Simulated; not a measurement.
With PBE (plane waves, PAW), CdCl2 in the trigonal phase (R-3m; Cd on 3a, Cl on 6c) relaxes to a = 3.908 Å, c = 20.250 Å. Cd has 6 nearest neighbours from 2.67 Å (octahedral); Cl has 3 nearest neighbours from 2.67 Å (trigonal pyramidal). Its formation energy from the elements is -1.11 eV/atom, with no fitted shifts.

It is gapped at this level: 3.65 eV (smallest direct gap 3.67 eV). The valence maximum lies at T and the conduction minimum at Γ. HSE06 on the same cell gives 5.03 eV. The electron mass is 0.41, 0.41, 0.64 mₑ (principal values).

Measured, for comparison: gap (eV) 5.70 [compiled measured gap; temperature not stated; as given in Manish Kothakonda, Aaron D. Kaplan, Eric B. Isaacs et al., ACS Materials Au (2022), arXiv:2208.02841] against 3.65 (no spin–orbit coupling); HSE06 5.03. The calculation is for a static lattice.

A made-up cell: these elements were put on the sites of a structure type; the Crystallography Open Database files this formula in space group No. 166, but the cells were not matched. Whether it is the stable phase at ambient conditions was not checked. Symmetry was held in the PBE relaxation; whether a distortion lowers the energy is not shown. The volume lies over 15 % above that of the usual cell of this phase: another minimum, or an error of the functional. A crystal of weakly bound layers computed without a dispersion correction: the cell and the soft elastic constants depend strongly on that. The references are the lowest solids computed at this level, not always the standard phases (solids in place of the gases). Spin–orbit coupling is left out wherever it is not named.

Potentials: the later of the program's two PAW sets.
